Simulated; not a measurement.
# BeMgH (doublet): B3LYP, BHLYP, wB97X-V over a scan of the distance Mg2–H3, cc-pVDZ

How well do these functionals follow the top wave-function level for BeMgH (doublet) over a scan of the distance Mg2–H3?

Program: an electronic-structure code, Gaussian basis. Level of theory: cc-pVDZ, all electrons in the functionals. These are calculated values, not measurements.

To be run: B3LYP, BHLYP, wB97X-V, at 1.361 Å; 1.581 Å; 1.724 Å; 1.921 Å; 2.103 Å; 2.326 Å; 2.808 Å; 3.196 Å; 3.813 Å; 4.730 Å; 5.807 Å.

33 further runs of the same task are left out: 12 for a known fault of the program, 14 that didn't finish, 7 set aside as unsound or not needed.

### Step 1. The geometry

The geometry derives from a PBE0/def2-TZVP stationary point (not a proven minimum). One bond is set to the value named and the two fragments are kept rigid.

3 atoms, charge 0, spin multiplicity 2.

Atoms are counted from 1 here; the program's logs count them from 0.

Bond lengths: Mg2–H3 1.724 Å.

No dispersion term is added; wB97X-V holds VV10 nonlocal correlation. B3LYP takes the VWN-RPA correlation.

The geometry shown and the zero of energy belong to the point 1.724 Å. The yardstick, FCI, and other wave-function levels (R restricted, U unrestricted, valence and pair active spaces) come from earlier runs.

### Step 2. B3LYP, 1.361 Å

in.yaml

```yaml
crystal:
  periodic: [false, false, false]
  atoms:
    - {symbol: Be, position_ang: [0.000000, 0.000000, 2.176809]}
    - {symbol: Mg, position_ang: [0.000000, 0.000000, -0.407905]}
    - {symbol: H, position_ang: [0.000000, 0.000000, -1.768905]}
basis:
  gaussian: {orbitals: cc-pVDZ}
magnetization: {spin_polarized: true, initial_magnetization: 1}
hamiltonian: {xc: {name: B3LYP}}
```

Launch:

```
dft run in.yaml --threads 1 --pin off --events-out ev --progress --plain --max-ram 2393MiB
```

Standard output (excerpt; [...] marks lines left out):

```text
Functional definition: B3LYP
  name "B3LYP"
  cite "Stephens, Devlin, Chabalowski & Frisch, J. Phys. Chem. 98, 11623 (1994) doi:10.1021/j100096a001"
  cite "Becke, Phys. Rev. A 38, 3098 (1988) doi:10.1103/PhysRevA.38.3098"
  cite "Lee, Yang & Parr, Phys. Rev. B 37, 785 (1988) doi:10.1103/PhysRevB.37.785"
  cite "Vosko, Wilk & Nusair, Can. J. Phys. 58, 1200 (1980) doi:10.1139/p80-159"
[...]
336 factors; integrals over basis functions are off by at most 1.4e-3 eV
[...]
mean field -5858.89733212 eV, -215.3105056523 hartree, gradient 2.4e-5 eV, S^2 0.755031; 1 other end points of the search recorded, 0 dependent functions left out
reference -5858.89754438 eV, -215.3105134524 hartree; 9, 8 occupied and 28, 29 virtual orbitals, 336 factors
Total energy: -5858.89754438 eV, -215.3105134524 hartree
```

Run time: 1.2 s. Hardware: 1 thread of AMD EPYC 7B13, shared host.

From the report: ⟨S²⟩ of the determinant 0.755 (pure doublet: 0.75).

### Step 3. B3LYP, 1.581 Å

in.yaml

```yaml
crystal:
  periodic: [false, false, false]
  atoms:
    - {symbol: Be, position_ang: [0.000000, 0.000000, 2.250143]}
    - {symbol: Mg, position_ang: [0.000000, 0.000000, -0.334571]}
    - {symbol: H, position_ang: [0.000000, 0.000000, -1.915571]}
basis:
  gaussian: {orbitals: cc-pVDZ}
magnetization: {spin_polarized: true, initial_magnetization: 1}
hamiltonian: {xc: {name: B3LYP}}
```

Launched as before.

Standard output (excerpt; [...] marks lines left out):

```text
Functional definition: B3LYP
  name "B3LYP"
  cite "Stephens, Devlin, Chabalowski & Frisch, J. Phys. Chem. 98, 11623 (1994) doi:10.1021/j100096a001"
  cite "Becke, Phys. Rev. A 38, 3098 (1988) doi:10.1103/PhysRevA.38.3098"
  cite "Lee, Yang & Parr, Phys. Rev. B 37, 785 (1988) doi:10.1103/PhysRevB.37.785"
  cite "Vosko, Wilk & Nusair, Can. J. Phys. 58, 1200 (1980) doi:10.1139/p80-159"
[...]
336 factors; integrals over basis functions are off by at most 1.1e-3 eV
[...]
mean field -5859.67888929 eV, -215.3392273485 hartree, gradient 3.0e-5 eV, S^2 0.755665; 1 other end points of the search recorded, 0 dependent functions left out
reference -5859.67910352 eV, -215.3392352212 hartree; 9, 8 occupied and 28, 29 virtual orbitals, 336 factors
Total energy: -5859.67910352 eV, -215.3392352212 hartree
```

Run time: 1.2 s. Hardware: 1 thread of AMD EPYC 7B13, shared host.

From the report: ⟨S²⟩ of the determinant 0.756 (pure doublet: 0.75).

### Step 4. B3LYP, 1.724 Å

in.yaml

```yaml
crystal:
  periodic: [false, false, false]
  atoms:
    - {symbol: Be, position_ang: [0.000000, 0.000000, 2.297743]}
    - {symbol: Mg, position_ang: [0.000000, 0.000000, -0.286971]}
    - {symbol: H, position_ang: [0.000000, 0.000000, -2.010772]}
basis:
  gaussian: {orbitals: cc-pVDZ}
magnetization: {spin_polarized: true, initial_magnetization: 1}
hamiltonian: {xc: {name: B3LYP}}
```

The command is unchanged.

Standard output (excerpt; [...] marks lines left out):

```text
Functional definition: B3LYP
  name "B3LYP"
  cite "Stephens, Devlin, Chabalowski & Frisch, J. Phys. Chem. 98, 11623 (1994) doi:10.1021/j100096a001"
  cite "Becke, Phys. Rev. A 38, 3098 (1988) doi:10.1103/PhysRevA.38.3098"
  cite "Lee, Yang & Parr, Phys. Rev. B 37, 785 (1988) doi:10.1103/PhysRevB.37.785"
  cite "Vosko, Wilk & Nusair, Can. J. Phys. 58, 1200 (1980) doi:10.1139/p80-159"
[...]
336 factors; integrals over basis functions are off by at most 9.9e-4 eV
[...]
mean field -5859.78281631 eV, -215.3430465959 hartree, gradient 4.5e-5 eV, S^2 0.756371; 1 other end points of the search recorded, 0 dependent functions left out
reference -5859.78303150 eV, -215.3430545042 hartree; 9, 8 occupied and 28, 29 virtual orbitals, 336 factors
Total energy: -5859.78303150 eV, -215.3430545042 hartree
```

It took 1.2 s on 1 thread of AMD EPYC 7B13, shared host.

From the report: ⟨S²⟩ of the determinant 0.756 (pure doublet: 0.75).

### Step 5. B3LYP, 1.921 Å

in.yaml

```yaml
crystal:
  periodic: [false, false, false]
  atoms:
    - {symbol: Be, position_ang: [0.000000, 0.000000, 2.363476]}
    - {symbol: Mg, position_ang: [0.000000, 0.000000, -0.221238]}
    - {symbol: H, position_ang: [0.000000, 0.000000, -2.142238]}
basis:
  gaussian: {orbitals: cc-pVDZ}
magnetization: {spin_polarized: true, initial_magnetization: 1}
hamiltonian: {xc: {name: B3LYP}}
```

Same command.

Standard output (excerpt; [...] marks lines left out):

```text
Functional definition: B3LYP
  name "B3LYP"
  cite "Stephens, Devlin, Chabalowski & Frisch, J. Phys. Chem. 98, 11623 (1994) doi:10.1021/j100096a001"
  cite "Becke, Phys. Rev. A 38, 3098 (1988) doi:10.1103/PhysRevA.38.3098"
  cite "Lee, Yang & Parr, Phys. Rev. B 37, 785 (1988) doi:10.1103/PhysRevB.37.785"
  cite "Vosko, Wilk & Nusair, Can. J. Phys. 58, 1200 (1980) doi:10.1139/p80-159"
[...]
336 factors; integrals over basis functions are off by at most 1.2e-3 eV
[...]
mean field -5859.65888248 eV, -215.3384921119 hartree, gradient 1.1e-5 eV, S^2 0.758117; 1 other end points of the search recorded, 0 dependent functions left out
reference -5859.65909921 eV, -215.3385000764 hartree; 9, 8 occupied and 28, 29 virtual orbitals, 336 factors
Total energy: -5859.65909921 eV, -215.3385000764 hartree
```

It took 1.2 s on 1 thread of AMD EPYC 7B13, shared host.

From the report: ⟨S²⟩ of the determinant 0.758 (pure doublet: 0.75).

From 1.724 Å: +0.124 eV.

### Step 6. B3LYP, 2.103 Å

in.yaml

```yaml
crystal:
  periodic: [false, false, false]
  atoms:
    - {symbol: Be, position_ang: [0.000000, 0.000000, 2.424143]}
    - {symbol: Mg, position_ang: [0.000000, 0.000000, -0.160571]}
    - {symbol: H, position_ang: [0.000000, 0.000000, -2.263571]}
basis:
  gaussian: {orbitals: cc-pVDZ}
magnetization: {spin_polarized: true, initial_magnetization: 1}
hamiltonian: {xc: {name: B3LYP}}
```

The command is unchanged.

Standard output (excerpt; [...] marks lines left out):

```text
Functional definition: B3LYP
  name "B3LYP"
  cite "Stephens, Devlin, Chabalowski & Frisch, J. Phys. Chem. 98, 11623 (1994) doi:10.1021/j100096a001"
  cite "Becke, Phys. Rev. A 38, 3098 (1988) doi:10.1103/PhysRevA.38.3098"
  cite "Lee, Yang & Parr, Phys. Rev. B 37, 785 (1988) doi:10.1103/PhysRevB.37.785"
  cite "Vosko, Wilk & Nusair, Can. J. Phys. 58, 1200 (1980) doi:10.1139/p80-159"
[...]
336 factors; integrals over basis functions are off by at most 1.2e-3 eV
[...]
mean field -5859.40124817 eV, -215.3290242253 hartree, gradient 2.4e-5 eV, S^2 0.761479; 2 other end points of the search recorded, 0 dependent functions left out
reference -5859.40146699 eV, -215.3290322669 hartree; 9, 8 occupied and 28, 29 virtual orbitals, 336 factors
Total energy: -5859.40146699 eV, -215.3290322669 hartree
```

Wall time 1.4 s (1 thread of AMD EPYC 7B13, shared host).

From the report: ⟨S²⟩ of the determinant 0.761 (pure doublet: 0.75).

From 1.724 Å: +0.382 eV.

### Step 7. B3LYP, 2.326 Å

in.yaml

```yaml
crystal:
  periodic: [false, false, false]
  atoms:
    - {symbol: Be, position_ang: [0.000000, 0.000000, 2.498476]}
    - {symbol: Mg, position_ang: [0.000000, 0.000000, -0.086238]}
    - {symbol: H, position_ang: [0.000000, 0.000000, -2.412238]}
basis:
  gaussian: {orbitals: cc-pVDZ}
magnetization: {spin_polarized: true, initial_magnetization: 1}
hamiltonian: {xc: {name: B3LYP}}
```

The command is unchanged.

Standard output (excerpt; [...] marks lines left out):

```text
Functional definition: B3LYP
  name "B3LYP"
  cite "Stephens, Devlin, Chabalowski & Frisch, J. Phys. Chem. 98, 11623 (1994) doi:10.1021/j100096a001"
  cite "Becke, Phys. Rev. A 38, 3098 (1988) doi:10.1103/PhysRevA.38.3098"
  cite "Lee, Yang & Parr, Phys. Rev. B 37, 785 (1988) doi:10.1103/PhysRevB.37.785"
  cite "Vosko, Wilk & Nusair, Can. J. Phys. 58, 1200 (1980) doi:10.1139/p80-159"
[...]
336 factors; integrals over basis functions are off by at most 1.1e-3 eV
[...]
mean field -5859.01382972 eV, -215.3147868602 hartree, gradient 1.3e-5 eV, S^2 0.772040; 0 other end points of the search recorded, 0 dependent functions left out
reference -5859.01405141 eV, -215.3147950071 hartree; 9, 8 occupied and 28, 29 virtual orbitals, 336 factors
Total energy: -5859.01405141 eV, -215.3147950071 hartree
```

Run time: 1.4 s. Hardware: 1 thread of AMD EPYC 7B13, shared host.

From the report: ⟨S²⟩ of the determinant 0.772 (pure doublet: 0.75).

From 1.724 Å: +0.769 eV.

### Step 8. B3LYP, 2.808 Å

in.yaml

```yaml
crystal:
  periodic: [false, false, false]
  atoms:
    - {symbol: Be, position_ang: [0.000000, 0.000000, -2.659143]}
    - {symbol: Mg, position_ang: [0.000000, 0.000000, -0.074429]}
    - {symbol: H, position_ang: [0.000000, 0.000000, 2.733571]}
basis:
  gaussian: {orbitals: cc-pVDZ}
magnetization: {spin_polarized: true, initial_magnetization: 1}
hamiltonian: {xc: {name: B3LYP}}
```

Launched as before.

Standard output (excerpt; [...] marks lines left out):

```text
Functional definition: B3LYP
  name "B3LYP"
  cite "Stephens, Devlin, Chabalowski & Frisch, J. Phys. Chem. 98, 11623 (1994) doi:10.1021/j100096a001"
  cite "Becke, Phys. Rev. A 38, 3098 (1988) doi:10.1103/PhysRevA.38.3098"
  cite "Lee, Yang & Parr, Phys. Rev. B 37, 785 (1988) doi:10.1103/PhysRevB.37.785"
  cite "Vosko, Wilk & Nusair, Can. J. Phys. 58, 1200 (1980) doi:10.1139/p80-159"
[...]
336 factors; integrals over basis functions are off by at most 9.0e-4 eV
[...]
mean field -5858.24763915 eV, -215.2866298757 hartree, gradient 1.7e-5 eV, S^2 0.865400; 3 other end points of the search recorded, 0 dependent functions left out
reference -5858.24786183 eV, -215.2866380591 hartree; 9, 8 occupied and 28, 29 virtual orbitals, 336 factors
Total energy: -5858.24786183 eV, -215.2866380591 hartree
```

It took 1.5 s on 1 thread of AMD EPYC 7B13, shared host.

From the report: ⟨S²⟩ of the determinant 0.865 (pure doublet: 0.75).

From 1.724 Å: +1.535 eV.

### Step 9. B3LYP, 3.196 Å

in.yaml

```yaml
crystal:
  periodic: [false, false, false]
  atoms:
    - {symbol: Be, position_ang: [0.000000, 0.000000, -2.788476]}
    - {symbol: Mg, position_ang: [0.000000, 0.000000, -0.203762]}
    - {symbol: H, position_ang: [0.000000, 0.000000, 2.992238]}
basis:
  gaussian: {orbitals: cc-pVDZ}
magnetization: {spin_polarized: true, initial_magnetization: 1}
hamiltonian: {xc: {name: B3LYP}}
```

Same command.

Standard output (excerpt; [...] marks lines left out):

```text
Functional definition: B3LYP
  name "B3LYP"
  cite "Stephens, Devlin, Chabalowski & Frisch, J. Phys. Chem. 98, 11623 (1994) doi:10.1021/j100096a001"
  cite "Becke, Phys. Rev. A 38, 3098 (1988) doi:10.1103/PhysRevA.38.3098"
  cite "Lee, Yang & Parr, Phys. Rev. B 37, 785 (1988) doi:10.1103/PhysRevB.37.785"
  cite "Vosko, Wilk & Nusair, Can. J. Phys. 58, 1200 (1980) doi:10.1139/p80-159"
[...]
336 factors; integrals over basis functions are off by at most 7.9e-4 eV
[...]
mean field -5857.87810775 eV, -215.2730498474 hartree, gradient 3.4e-5 eV, S^2 0.916884; 3 other end points of the search recorded, 0 dependent functions left out
reference -5857.87833319 eV, -215.2730581321 hartree; 9, 8 occupied and 28, 29 virtual orbitals, 336 factors
Total energy: -5857.87833319 eV, -215.2730581321 hartree
```

It took 1.3 s on 1 thread of AMD EPYC 7B13, shared host.

From the report: ⟨S²⟩ of the determinant 0.917 (pure doublet: 0.75).

From 1.724 Å: +1.905 eV.

### Step 10. B3LYP, 3.813 Å

in.yaml

```yaml
crystal:
  periodic: [false, false, false]
  atoms:
    - {symbol: Be, position_ang: [0.000000, 0.000000, -2.994143]}
    - {symbol: Mg, position_ang: [0.000000, 0.000000, -0.409429]}
    - {symbol: H, position_ang: [0.000000, 0.000000, 3.403571]}
basis:
  gaussian: {orbitals: cc-pVDZ}
magnetization: {spin_polarized: true, initial_magnetization: 1}
hamiltonian: {xc: {name: B3LYP}}
```

Launched as before.

Standard output (excerpt; [...] marks lines left out):

```text
Functional definition: B3LYP
  name "B3LYP"
  cite "Stephens, Devlin, Chabalowski & Frisch, J. Phys. Chem. 98, 11623 (1994) doi:10.1021/j100096a001"
  cite "Becke, Phys. Rev. A 38, 3098 (1988) doi:10.1103/PhysRevA.38.3098"
  cite "Lee, Yang & Parr, Phys. Rev. B 37, 785 (1988) doi:10.1103/PhysRevB.37.785"
  cite "Vosko, Wilk & Nusair, Can. J. Phys. 58, 1200 (1980) doi:10.1139/p80-159"
[...]
336 factors; integrals over basis functions are off by at most 8.0e-4 eV
[...]
mean field -5857.61857486 eV, -215.2635121896 hartree, gradient 1.1e-5 eV, S^2 0.863237; 3 other end points of the search recorded, 0 dependent functions left out
reference -5857.61881239 eV, -215.2635209189 hartree; 9, 8 occupied and 28, 29 virtual orbitals, 336 factors
Total energy: -5857.61881239 eV, -215.2635209189 hartree
```

Wall time 1.6 s (1 thread of AMD EPYC 7B13, shared host).

From the report: ⟨S²⟩ of the determinant 0.863 (pure doublet: 0.75).

From 1.724 Å: +2.164 eV.

### Step 11. B3LYP, 4.730 Å

in.yaml

```yaml
crystal:
  periodic: [false, false, false]
  atoms:
    - {symbol: Be, position_ang: [0.000000, 0.000000, -3.299809]}
    - {symbol: Mg, position_ang: [0.000000, 0.000000, -0.715095]}
    - {symbol: H, position_ang: [0.000000, 0.000000, 4.014905]}
basis:
  gaussian: {orbitals: cc-pVDZ}
magnetization: {spin_polarized: true, initial_magnetization: 1}
hamiltonian: {xc: {name: B3LYP}}
```

Launched as before.

Standard output (excerpt; [...] marks lines left out):

```text
Functional definition: B3LYP
  name "B3LYP"
  cite "Stephens, Devlin, Chabalowski & Frisch, J. Phys. Chem. 98, 11623 (1994) doi:10.1021/j100096a001"
  cite "Becke, Phys. Rev. A 38, 3098 (1988) doi:10.1103/PhysRevA.38.3098"
  cite "Lee, Yang & Parr, Phys. Rev. B 37, 785 (1988) doi:10.1103/PhysRevB.37.785"
  cite "Vosko, Wilk & Nusair, Can. J. Phys. 58, 1200 (1980) doi:10.1139/p80-159"
[...]
336 factors; integrals over basis functions are off by at most 8.0e-4 eV
[...]
mean field -5857.53512449 eV, -215.2604454452 hartree, gradient 1.6e-5 eV, S^2 0.758907; 3 other end points of the search recorded, 0 dependent functions left out
reference -5857.53537194 eV, -215.2604545389 hartree; 9, 8 occupied and 28, 29 virtual orbitals, 336 factors
Total energy: -5857.53537194 eV, -215.2604545389 hartree
```

Wall time 2.4 s (1 thread of AMD EPYC 7B13, shared host).

From the report: ⟨S²⟩ of the determinant 0.759 (pure doublet: 0.75).

From 1.724 Å: +2.248 eV.

### Step 12. B3LYP, 5.807 Å

in.yaml

```yaml
crystal:
  periodic: [false, false, false]
  atoms:
    - {symbol: Be, position_ang: [0.000000, 0.000000, -3.658809]}
    - {symbol: Mg, position_ang: [0.000000, 0.000000, -1.074095]}
    - {symbol: H, position_ang: [0.000000, 0.000000, 4.732905]}
basis:
  gaussian: {orbitals: cc-pVDZ}
magnetization: {spin_polarized: true, initial_magnetization: 1}
hamiltonian: {xc: {name: B3LYP}}
```

Launched as before.

Standard output (excerpt; [...] marks lines left out):

```text
Functional definition: B3LYP
  name "B3LYP"
  cite "Stephens, Devlin, Chabalowski & Frisch, J. Phys. Chem. 98, 11623 (1994) doi:10.1021/j100096a001"
  cite "Becke, Phys. Rev. A 38, 3098 (1988) doi:10.1103/PhysRevA.38.3098"
  cite "Lee, Yang & Parr, Phys. Rev. B 37, 785 (1988) doi:10.1103/PhysRevB.37.785"
  cite "Vosko, Wilk & Nusair, Can. J. Phys. 58, 1200 (1980) doi:10.1139/p80-159"
[...]
336 factors; integrals over basis functions are off by at most 8.0e-4 eV
[...]
mean field -5857.52819021 eV, -215.2601906151 hartree, gradient 4.5e-6 eV, S^2 0.750164; 3 other end points of the search recorded, 0 dependent functions left out
reference -5857.52846543 eV, -215.2602007290 hartree; 9, 8 occupied and 28, 29 virtual orbitals, 336 factors
Total energy: -5857.52846543 eV, -215.2602007290 hartree
```

Wall time 2.3 s (1 thread of AMD EPYC 7B13, shared host).

From the report: ⟨S²⟩ of the determinant 0.750 (pure doublet: 0.75).

From 1.724 Å: +2.255 eV.

[end of part 1 of 3]
